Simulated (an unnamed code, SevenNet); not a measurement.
**Elastic constant C12 of rock-salt SnTe (cubic form, which distorts at low temperature): levels of theory against measurement**

Reference value: 2.1 GPa (measured, temperature not stated, no zero-point or thermal correction; as tabulated in Oses et al. (2018), arXiv:1811.08464).

**Question.** What do SevenNet-0, LDA, PBE, r²SCAN, B3LYP (VWN-RPA form), PBE0, Hartree–Fock give, and how far is each from the reference?

**Answer.** 
```json
[
 {"level (code)": "SevenNet-0", "value (GPa)": "11.2", "cell (Å³/atom)": "32.91", "difference (%)": "+433"},
 {"level (code)": "LDA (unnamed code)", "value (GPa)": "2.17", "cell (Å³/atom)": "30.30", "difference (%)": "+3.3"},
 {"level (code)": "PBE (unnamed code)", "value (GPa)": "3.16", "cell (Å³/atom)": "32.93", "difference (%)": "+50"},
 {"level (code)": "r²SCAN (unnamed code)", "value (GPa)": "2.73", "cell (Å³/atom)": "32.33", "difference (%)": "+30"},
 {"level (code)": "B3LYP (VWN-RPA form) (unnamed code)", "value (GPa)": "6.79", "cell (Å³/atom)": "34.73", "difference (%)": "+223"},
 {"level (code)": "PBE0 (unnamed code)", "value (GPa)": "3.49", "cell (Å³/atom)": "32.25", "difference (%)": "+66"},
 {"level (code)": "Hartree–Fock (unnamed code)", "value (GPa)": "10.2", "cell (Å³/atom)": "37.00", "difference (%)": "+386"}
]
```

The reference's temperature isn't stated, so close values are not ranked against it. Off by more than 25 %, or 35 % on the side where a correction would as a rule narrow the miss (bounds picked here): SevenNet-0 (+433 %), Hartree–Fock (+386 %), B3LYP (VWN-RPA form) (+223 %), PBE0 (+66 %), PBE (+50 %).

The measured value isn't corrected to a static lattice, so vibrations enter the comparison.  LDA, PBE, r²SCAN, B3LYP (VWN-RPA form), PBE0, Hartree–Fock: symmetry holds this phase in the static calculation, where it need not be a minimum. PBE: the solid has no gap at this level, which affects its response. Each level is taken at its own relaxed cell. Cutoffs and k meshes differ between the levels. The unnamed code's density-functional and Hartree–Fock values are scalar-relativistic unless marked +SOC, with PAW data made under PBE.

Machine-learned potentials (SevenNet-0) are trained on DFT data: a solid inside that data is no test of them.

Differences are worked out from the printed values.

The unnamed code is an electronic-structure program.
